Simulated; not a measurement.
**C₃H₆O: up Jacob's ladder to CCSD(T)**

How much do the methods differ for C₃H₆O? The plan is to run it at one geometry with functionals of several rungs and with coupled cluster. The yardstick is the atomisation energy at the CCSD(T) limit.

The runs use an electronic-structure code, Gaussian basis; functionals in def2-TZVPP, the program's frozen cores in correlated methods.

The runs, in order: LDA (SPW92), PBE-D4, revPBE-D4, BLYP-D4, r2SCAN-D4, B97M-V, PBE0-D4, B3LYP-D4, r2SCANh-D4, r2SCAN0-D4, HSE06-D4, BHLYP-D4, CAM-B3LYP-D4, LC-ωPBE, ωB97X-V, ωB97M-V, B2PLYP, PBE-QIDH; CCSD(T)/def2-SVP; CCSD(T)/def2-TZVPP; MP2/def2-QZVPP; extrapolation to the limit; RPA on PBE.

### 1 Structure used throughout

The geometry comes from an earlier relaxation with PBE0-D4 in a triple-zeta def2 set; it is a stationary point, not always the lowest conformer.

SMILES `C=CCO`, 10 atoms, charge 0, spin multiplicity 1.

Atoms are counted from 1 here; the program's logs count them from 0.

Bond lengths: C1–C2 1.326 Å, C1–H5 1.086 Å, C1–H6 1.084 Å, C2–C3 1.492 Å, C2–H7 1.088 Å, C3–O4 1.415 Å, C3–H8 1.099 Å, C3–H9 1.094 Å, O4–H10 0.961 Å. Angles: C2–C1–H5 121.2°, C2–C1–H6 121.9°, H5–C1–H6 116.9°, C1–C2–C3 124.1°, C1–C2–H7 120.2°, C3–C2–H7 115.7°, C2–C3–O4 112.1°, C2–C3–H8 109.9°, C2–C3–H9 110.3°, O4–C3–H8 111.5°, O4–C3–H9 105.3°, H8–C3–H9 107.5°, C3–O4–H10 107.6°.

### 2 LDA

This LDA is Slater exchange with PW92 correlation.

in.yaml reads:

```yaml
crystal:
  periodic: [false, false, false]
  atoms:
    - {symbol: C, position_ang: [-1.085998, 0.941278, 0.567288]}
    - {symbol: C, position_ang: [0.150287, 0.490814, 0.406151]}
    - {symbol: C, position_ang: [0.484302, -0.874874, -0.093511]}
    - {symbol: O, position_ang: [1.295920, -0.834638, -1.252323]}
    - {symbol: H, position_ang: [-1.946192, 0.314639, 0.349827]}
    - {symbol: H, position_ang: [-1.287309, 1.943007, 0.929109]}
    - {symbol: H, position_ang: [1.000236, 1.135081, 0.621348]}
    - {symbol: H, position_ang: [-0.438466, -1.445141, -0.267742]}
    - {symbol: H, position_ang: [1.071276, -1.418873, 0.652361]}
    - {symbol: H, position_ang: [0.839044, -0.302592, -1.909609]}
basis:
  gaussian: {orbitals: def2-TZVPP}
hamiltonian: {xc: lda}
output: {orbitals: {seedname: orbitals}}
```

Started as:

```bash
$ dft run in.yaml --threads 4 --pin off --events-out ev --progress --plain --max-ram 10444MiB
```

The runs that follow: PBE-D4 (GGA); revPBE-D4 (GGA); BLYP-D4 (GGA); r2SCAN-D4 (meta-GGA); B97M-V (meta-GGA); B3LYP-D4 (hybrid); r2SCANh-D4 (hybrid); r2SCAN0-D4 (hybrid); HSE06-D4 (hybrid); BHLYP-D4 (hybrid); CAM-B3LYP-D4 (range-separated); LC-ωPBE (range-separated); ωB97X-V (range-separated); ωB97M-V (range-separated); B2PLYP (double hybrid); PBE-QIDH (double hybrid); CCSD(T) in def2-SVP; CCSD(T) in def2-TZVPP; MP2 in def2-QZVPP; RPA on PBE orbitals.

Q: Predict the results of all the runs planned. Wanted: atomisation energy, CCSD(T)/CBS; farthest beyond LDA; mean size of error, GGA; mean size of error, meta-GGA; mean size of error, hybrid; mean size of error, range-separated; mean size of error, double hybrid; gap, smallest and largest; T1 diagnostic.

The runs gave:

| quantity | value |
| --- | --- |
| atomisation energy, CCSD(T)/CBS | 4006.2 kJ/mol |
| functionals within 20.0 kJ/mol (0.5 %) | revPBE-D4, BLYP-D4, r2SCAN-D4, B97M-V, PBE0-D4, B3LYP-D4, CAM-B3LYP-D4, LC-ωPBE, ωB97X-V, ωB97M-V |
| farthest beyond LDA | BHLYP-D4 (-125.5 kJ/mol) |
| mean size of error, GGA | 34.5 kJ/mol |
| mean size of error, meta-GGA | 4.0 kJ/mol |
| mean size of error, hybrid | 40.6 kJ/mol |
| mean size of error, range-separated | 10.1 kJ/mol |
| mean size of error, double hybrid | 28.5 kJ/mol |
| gap, smallest and largest | 5.03 eV (LDA (SPW92)), 12.73 eV (LC-ωPBE) |
| T1 diagnostic | 0.0106 |
| triples share of the correlation energy | 3.9 % |

In words: LDA overbinds by 591.8 kJ/mol (15 %). PBE-D4 is off by +97.6 kJ/mol. Double hybrids carry the basis error of their MP2 part in triple zeta, and no dispersion term here, so their miss is partly the set-up's. The rungs meta-GGA, range-separated miss on average by less than the doubt on the reference (20.0 kJ/mol), so they tie. Misses under about 20.0 kJ/mol are within the doubt on the reference itself, which lacks core-valence correlation, relativity and higher excitations. Hartree-Fock recovers 73 % of the binding; the rest is correlation. CCSD(T) in def2-SVP is off by -180.2 kJ/mol, more than most functionals: a good method in a small basis is no reference. Orbital gaps span 5.0 to 12.7 eV; exact exchange widens them. Against the measured enthalpy of formation, CCSD(T)/CBS is off by +4.0 kJ/mol and PBE-D4 by -93.6 kJ/mol. Left out at every level are anharmonicity, which would lower the calculated values a little, and the spin-orbit lowering of the C, O atoms, which would raise them a little; core-valence correlation, missing in the reference, would lower it.

**Sources of the measured values.**

From CRC Handbook of Chemistry and Physics, for the gas of C3H6O at 298.15 K: enthalpy of formation -124.5 kJ/mol.

Time and hardware: 23 of the runs behind this (inputs of 10 atoms) needed 0.75 to 60 s of wall time each (median 2.4 s), on 4 threads of Arm Neoverse V1. Among them: revPBE-D4/def2-TZVPP single point, 1.1 s; LC-wPBE/def2-TZVPP single point, 1.4 s; CCSD(T)/def2-SVP single point, 1.9 s; r2SCAN0-D4/def2-TZVPP single point, 2.5 s; wB97M-V/def2-TZVPP single point, 6 s; PBE0-D4/def2-TZVP vibrational analysis, 60 s. The times give a sense of scale, and aren't a controlled comparison. The hosts were shared with other jobs. The program was a development build.
